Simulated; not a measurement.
**Li²⁺ in 1s1: an all-electron calculation**

Aim: the levels, the sizes of the orbitals and the parts of the energy of the lithium ion Li2+.

The numbers are computed with a radial shooting solver on a logarithmic mesh, Libxc functionals (non-relativistic Kohn-Sham, AM05, spin-polarised, spherical densities, point nucleus; open shells are filled with parallel spins first), except any that are marked as measured or tabulated.

## Step 1: The atom as given

* element: lithium (Z = 3)
* charge: +2
* electrons: 1
* configuration: 1s1

The outer shells:

Li²⁺
```
1s [↑ ]
```

In the logs a row gives level, spin channel, occupation and eigenvalue; Etot, Ekin, Encl (electron-nucleus), Eh (Hartree) and Exc are energies, all in hartree; err is the last residual, it the number of iterations.

## Step 2: Self-consistent calculation

The run's settings:

```text
Z 3
configuration 1s1 2s0 2p0
relativity non-relativistic
functional am05,am05
spin polarised
nucleus point
```

Started as:

```bash
$ python run_ks.py task.json out
```

This one command runs every case of the session in turn.

Output:

```text
1s      1   1.0000          -3.75835480
2s      1   0.0000          -0.69617165
2p      1   0.0000          -0.64270587
Etot -4.4274487963322
Ekin 4.408168926598856
Encl -8.907310103694375
Eh 0.9247644626994496
Exc -0.8530720819361313
err 2.652899772389907e-11
it 13
```

Residual by iteration: 7.6e-01, 5.3e-01, 1.6e-03, 3.7e-04, 2.1e-05, 2.8e-07, 1.5e-07, 7.7e-08, 3.9e-08, 2.0e-08, 2.9e-09, 2.6e-11, 2.6e-11.

## Step 3: Shells

Sizes of the orbitals, from the radial functions (bohr):

| level | occupation | energy (eV) | <r> | outermost maximum (interpolated) | 90 % within | nodes |
| --- | --- | --- | --- | --- | --- | --- |
| 1s up | 1 | -102.27 | 0.5079 | 0.335 | 0.904 | 0 |

Radial density 4πr²ρ:

| r (bohr) | 4πr²ρ (e/bohr) |
| --- | --- |
| 0.0195 | 0.03613 |
| 0.0245 | 0.05490 |
| 0.0308 | 0.08403 |
| 0.0386 | 0.1255 |
| 0.0486 | 0.1879 |
| 0.0609 | 0.2733 |
| 0.0768 | 0.3950 |
| 0.0960 | 0.5505 |
| 0.120 | 0.7452 |
| 0.152 | 0.9813 |
| 0.190 | 1.222 |
| 0.239 | 1.444 |
| 0.299 | 1.578 |
| 0.377 | 1.575 |
| 0.472 | 1.403 |
| 0.590 | 1.088 |
| 0.744 | 0.6965 |
| 0.931 | 0.3635 |
| 1.17 | 0.1397 |
| 1.47 | 0.03960 |
| 1.85 | 0.006933 |

Electron localisation function: r (bohr), ELF and a bar.

```
   0.0168  1.00 ##############################
   0.0210  1.00 ##############################
   0.0265  1.00 ##############################
   0.0331  1.00 ##############################
   0.0418  1.00 ##############################
   0.0523  1.00 ##############################
   0.0659  1.00 ##############################
   0.0825  1.00 ##############################
    0.103  1.00 ##############################
    0.130  1.00 ##############################
    0.163  1.00 ##############################
    0.205  1.00 ##############################
    0.257  1.00 ##############################
    0.324  1.00 ##############################
    0.405  1.00 ##############################
    0.507  1.00 ##############################
    0.639  1.00 ##############################
    0.800  1.00 ##############################
     1.01  1.00 ##############################
     1.26  1.00 ##############################
     1.59  1.00 ##############################
     1.99  1.00 ##############################
```

Radial Coulomb (F) and exchange (G) integrals, eV:

| integral | shells | value |
| --- | --- | --- |
| F0 | 1s, 1s | 50.328 |

X-ray form factor f at sin θ/λ (1/Å): 0.05: 0.99, 0.15: 0.95, 0.25: 0.86, 0.4: 0.69, 0.6: 0.47, 1: 0.20, 1.5: 0.07.

## Step 4: Summary of results

| quantity | value |
| --- | --- |
| total energy | -4.42745 hartree |
| exchange-correlation share of it | 19.27 % |
| −T/E | 0.9956 |
| highest occupied level | 1s up, -102.27 eV |
| most extended occupied level | 1s up, <r> = 0.508 bohr |
| radius at density 0.001 e/bohr³ | 1.53 bohr |
| maxima of the radial density | 1 |
| ionisation energy, NIST | 122.45 (theory) eV |

**Reading.** 1 principal shells are occupied and 1 maxima appear in the radial density. −T/E = 0.9956, near the virial value of 1. The top level binds by 102.27 eV, 84 % of the NIST ionisation energy of 122.45 eV; the potential of a semilocal functional falls off too fast, so its top eigenvalue is too shallow. 

The run behind this took 0.05 s (wall time) on one thread (processor not recorded).
